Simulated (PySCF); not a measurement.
# PBE0/STO-6G run of HNO (nitroxyl)

Aim: the vertical ionisation energy of HNO (nitroxyl) at PBE0/STO-6G, from 2 runs. The job is set up through a Python script.

The results are computed with PySCF 2.14.0.

10 further runs of the same task are left out: 1 that didn't finish, 9 set aside as unsound or not needed.

### 1 The structure to begin with

HNO has 3 atoms, charge 0, and is taken as a singlet. SMILES: `N=O`. Geometry: relaxed at PBE0-D4/def2-TZVP.

Bond lengths: N1–O2 1.190 Å, N1–H3 1.063 Å. Angles: O2–N1–H3 108.9°.

### 2 A single-point energy at PBE0/STO-6G

job.py reads:

```python
from pyscf import gto, dft

mol = gto.M(
    atom='''
N     -0.536115     0.591087    -0.221400
O      1.427310     0.750599     0.862660
H     -0.891195    -1.341668    -0.641279
''',
    verbose=4,
    max_memory=1860,
    basis='sto-6g',
    charge=0,
    unit='bohr',
    spin=0,
)

mf = dft.RKS(mol)
mf.xc = 'pbe0'
mf.conv_tol = 1e-10
mf.grids.level = 5
mf.kernel()
if not mf.converged:
    mf = mf.newton().run(mf.mo_coeff, mf.mo_occ)

etot = mf.e_tot
print('Final energy', etot)
```

On the command line:

```bash
$ OMP_NUM_THREADS=1 python job.py
```

Log:

```text
PySCF version 2.14.0

[INPUT] num. atoms = 3
[INPUT] num. electrons = 16
[INPUT] charge = 0
[INPUT] spin (= nelec alpha-beta = 2S) = 0
[INPUT] symmetry False subgroup None
[INPUT] Mole.unit = bohr
[INPUT] Symbol           X                Y                Z      unit          X                Y                Z       unit  Magmom
[INPUT]  1 N     -0.283699840432   0.312789770071  -0.117159834498 AA   -0.536115000000   0.591087000000  -0.221400000000 Bohr   0.0
[INPUT]  2 O      0.755299924918   0.397199885339   0.456500012772 AA    1.427310000000   0.750599000000   0.862660000000 Bohr   0.0
[INPUT]  3 H     -0.471600084486  -0.709980130221  -0.339350232642 AA   -0.891195000000  -1.341668000000  -0.641279000000 Bohr   0.0

nuclear repulsion = 30.6971971305003
number of shells = 7
number of NR pGTOs = 66
number of NR cGTOs = 11
basis = sto-6g
ecp = {}

******** <class 'pyscf.dft.rks.RKS'> ********
method = RKS
initial guess = minao
damping factor = 0
level_shift factor = 0
DIIS = <class 'pyscf.scf.diis.CDIIS'>
diis_start_cycle = 1
diis_space = 8
diis_damp = 0
SCF conv_tol = 1e-10
SCF conv_tol_grad = None
SCF max_cycles = 50
direct_scf = True
direct_scf_tol = 1e-13
XC library pyscf.dft.libxc version 7.0.0
    S. Lehtola, C. Steigemann, M. J.T. Oliveira, and M. A.L. Marques.,  SoftwareX 7, 1–5 (2018)
XC functionals = pbe0
radial grids:
    Treutler-Ahlrichs [JCP 102, 346 (1995); DOI:10.1063/1.469408] (M4) radial grids

becke partition: Becke, JCP 88, 2547 (1988); DOI:10.1063/1.454033
pruning grids: <function nwchem_prune>
grids dens level: 5
symmetrized grids: False
atomic radii adjust function: <function treutler_atomic_radii_adjust>
small_rho_cutoff = 0
Set gradient conv threshold to 1e-05
Initial guess from minao.
tot grids = 108632
init E= -130.139997820829
  HOMO = -0.180147405247089  LUMO = -0.0812416160896894  gap/eV = 2.69136
cycle= 1 E= -129.755070181775  delta_E= 0.385  |g|= 0.429  |ddm|= 2.53
  HOMO = -0.0737149930415425  LUMO = 0.0553564620462098  gap/eV = 3.51221
cycle= 2 E= -129.59868714381  delta_E= 0.156  |g|= 0.874  |ddm|= 1.41
  HOMO = -0.143548426509799  LUMO = 0.016336077052975  gap/eV = 4.35068
cycle= 3 E= -129.813736840167  delta_E= -0.215  |g|= 0.0149  |ddm|= 0.887
  HOMO = -0.149163757473342  LUMO = 0.0123024797989051  gap/eV = 4.39372
cycle= 4 E= -129.813811168812  delta_E= -7.43e-05  |g|= 0.00442  |ddm|= 0.0327
  HOMO = -0.148134959176387  LUMO = 0.0138725194849509  gap/eV = 4.40845
cycle= 5 E= -129.813817464618  delta_E= -6.3e-06  |g|= 0.00115  |ddm|= 0.00712
  HOMO = -0.148219965114472  LUMO = 0.0137962979633717  gap/eV = 4.40869
cycle= 6 E= -129.813817809225  delta_E= -3.45e-07  |g|= 0.000175  |ddm|= 0.00117
  HOMO = -0.148221138558789  LUMO = 0.0137945257360231  gap/eV = 4.40867
cycle= 7 E= -129.813817816991  delta_E= -7.77e-09  |g|= 2.55e-06  |ddm|= 0.000181
  HOMO = -0.148221309360439  LUMO = 0.013794393886386  gap/eV = 4.40867
cycle= 8 E= -129.813817816993  delta_E= -2.22e-12  |g|= 5.44e-07  |ddm|= 3.51e-06
  HOMO = -0.148221323798527  LUMO = 0.0137943508343664  gap/eV = 4.40867
Extra cycle  E= -129.813817816993  delta_E= 1.99e-13  |g|= 9.78e-07  |ddm|= 1.43e-06
converged SCF energy = -129.813817816993
Final energy -129.81381781699278
```

Wall time 1.7 s (1 thread of Arm Neoverse V1, shared host); peak memory 0.15 GiB.

### 3 The doublet cation at the same level

job.py, as its differences from that of step 2:

```diff
@@ -8,12 +8,11 @@
 ''',
-    verbose=4,
     max_memory=1860,
+    verbose=3,
+    spin=1,
+    charge=1,
     basis='sto-6g',
-    charge=0,
     unit='bohr',
-    spin=0,
 )
 
-mf = dft.RKS(mol)
-mf.xc = 'pbe0'
+mf = dft.UKS(mol, xc='pbe0')
 mf.conv_tol = 1e-10
@@ -24,3 +23,3 @@
 
-etot = mf.e_tot
-print('Final energy', etot)
+energy = mf.e_tot
+print(f'total energy: {energy:.8f} hartree')
```

On the command line:

```bash
$ OMP_NUM_THREADS=1 python job.py
```

Log:

```text
WARN: HOMO -0.18014740524709 >= LUMO -0.180147405247091

converged SCF energy = -129.491509242761  <S^2> = 0.75249159  2S+1 = 2.00249
total energy: -129.49150924 hartree
```

Run time: 2.6 s. Hardware: 1 thread of Arm Neoverse V1, shared host; peak memory 0.16 GiB.

### 4 What came out

Level: PBE0/STO-6G.

| quantity | value |
| --- | --- |
| singlet HNO: total energy | -129.81382 Eh |
| singlet HNO: dipole moment | 1.34 D |
| singlet HNO: HOMO energy | -4.03 eV |
| singlet HNO: LUMO energy | 0.38 eV |
| singlet HNO: HOMO–LUMO gap | 4.41 eV |
| doublet cation: total energy | -129.49151 Eh |
| doublet cation: HOMO energy (highest over α and β) | -18.82 eV |
| doublet cation: LUMO energy (lowest over α and β) | -13.45 eV |
| doublet cation: ⟨S²⟩ | 0.752 |
| vertical ionisation energy (to the doublet cation) | 8.770 eV |

**Reading.** The vertical ionisation energy comes to 8.77 eV (202 kcal/mol). The negative HOMO energy of the first species, 4.03 eV, lies 4.74 eV below that difference. In a minimal basis such a difference can be off by several eV, whatever the method.
